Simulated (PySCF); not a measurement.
**(CH3)2CF2: NMR shifts and spin-spin couplings**

What NMR shifts and spin-spin couplings should (CH3)2CF2 (`CC(C)(F)F`) show?

The runs use PySCF 2.14.0, with density-fitted response routines of our own; the level of theory stands in each step. All values are computed, except where a source is named. Atoms are numbered from 0 throughout.

### Step 1. Starting geometry

11 atoms, charge 0, multiplicity 1; geometry from: GFN2-xTB.

Bonds of the start (Å): C0–C1 1.52, C1–C2 1.52, C1–F3 1.37, C1–F4 1.37, C0–H5 1.09, C0–H6 1.09, C0–H7 1.09, C2–H8 1.09, C2–H9 1.09, C2–H10 1.09.

### Step 2. Shielding tensors: PBE0/pcSseg-1

The job: settings as JSON, then the geometry in Å.

```
{"job": {"kind": "nmr", "xc": "PBE0", "basis": "pcSseg-1"}, "charge": 0, "multiplicity": 1}
C      1.292397    -0.195023    -0.045022
C     -0.030641     0.544282     0.042420
C     -1.260849    -0.343925    -0.003751
F     -0.099978     1.467721    -0.966744
F     -0.056012     1.294292     1.188268
H      1.342283    -0.740203    -0.982952
H      1.379689    -0.886282     0.788046
H      2.109368     0.522011    -0.003810
H     -1.239395    -1.038136     0.831060
H     -1.277526    -0.895120    -0.939239
H     -2.153911     0.273054     0.065761
```

Method: GIAO PBE0/pcSseg-1 NMR shielding, non-relativistic, gas phase.

**Question.** This job is followed by: B3LYP/pcJ-1 indirect spin-spin coupling, non-relativistic, gas phase. What will the session give for the following? ¹³C shifts against TMS (PBE0/pcSseg-1, means over atoms taken as alike); ¹H shifts against TMS (PBE0/pcSseg-1, means over atoms taken as alike); ¹⁹F shifts against CFCl3 (PBE0/pcSseg-1, means over atoms taken as alike); largest coupling of the table (B3LYP/pcJ-1).

The runs gave:

| quantity | value |
| --- | --- |
| ¹³C shifts against TMS (PBE0/pcSseg-1, means over atoms taken as alike) | 128.3, 27.5 ppm |
| ¹H shifts against TMS (PBE0/pcSseg-1, means over atoms taken as alike) | 1.60 ppm |
| ¹⁹F shifts against CFCl3 (PBE0/pcSseg-1, means over atoms taken as alike) | -112.8 ppm |
| measured, and computed on the same scale | F3 δ -84.5, -112.8 ppm |
| largest coupling of the table (B3LYP/pcJ-1) | ¹J(C,F) C1–F3, -294.6 Hz |

**Reading.** At PBE0/pcSseg-1: Shielding is most anisotropic at F3, F4 (span 157 ppm, paramagnetic term -191 ppm). The one measured ¹⁹F shift is missed by -28.3 ppm (computed less measured, unscaled). Vibration, temperature and solvent are missing from the calculation, and it holds one conformer, so part of the miss against the measured shifts is not the functional's. Of the pairs tabulated at B3LYP/pcJ-1, C1–F3 (mean over like pairs) couples most strongly (-294.6 Hz; Fermi contact -298.6 Hz). Density functionals describe couplings to fluorine poorly, F–F couplings above all, so those rows are rough.

**Sources of the measured values.**

From G. Saielli, R. Bini, A. Bagno, Computational 19F NMR. 2. Organic compounds, RSC Adv. 2014, ESI (exp. from Berger-Braun-Kalinowski 1994 and Everett 1995): ¹⁹F shift of F3, F4 against CFCl3 (phase not stated) -84.5 ppm.

Wall-clock times with 11 atoms in the input: PBE0/pcSseg-1 NMR shielding, 9 s; B3LYP/pcJ-1 indirect spin-spin coupling, 22 s. They ran on one thread (processor not recorded). The times give a sense of scale, and aren't a controlled comparison.
